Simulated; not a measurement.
With plane-wave PAW r²SCAN+D4, SnS$_{2}$ in the CdI2 type structure (P-3m1) relaxes to a = 3.663 Å, c = 6.008 Å. Sn has 6 nearest neighbours from 2.57 Å (octahedral); S has 3 nearest neighbours from 2.57 Å (trigonal pyramidal). Its formation energy from the elements is -0.52 eV/atom, with no fitted shifts.

It is gapped at this level: 1.79 eV (indirect). HSE06 on the same cell gives 2.36 eV. Gap from r²SCAN+D4 with spin–orbit coupling: 1.79 eV. Electrons at the band edge weigh 0.24, 0.72, 0.81 mₑ (principal values). The hole mass is 0.56, 3.1, 6.2 mₑ (principal values).

An equation-of-state fit gives a bulk modulus of 222 kbar. The relaxed-ion elastic constants in GPa are C11 = 134, C12 = 35.0, C13 = 9.7, C14 = -0.7, C33 = 25.1, C44 = 8.2. The elastic constants imply a Debye temperature near 258 K. Without the LO–TO term the highest mode at Γ lies at 345 cm⁻¹. Bader charges are Sn +1.70, S -0.85 e.

Measured, for comparison: gap (eV) 2.18 [indirect; temperature not stated; as given in Joseph M. Gonzalez, Ivan I. Oleynik, Physical review. B. (2016), arXiv:1609.04381] against 1.79 (1.79 with spin–orbit coupling); HSE06 2.36; a (Å) 3.646 [room temperature; as given in arXiv:1803.05430] against 3.663; c (Å) 5.893 [room temperature; as given in arXiv:1803.05430] against 6.008. The calculation is for a static lattice.

The cell was relaxed with r²SCAN+D4 under the symmetry of its start; of distortions, only those at the zone centre were tested. The references are the lowest solids computed at this level, not always the standard phases. Spin–orbit coupling is left out wherever it is not named.

Potentials: the later of the program's two PAW sets.
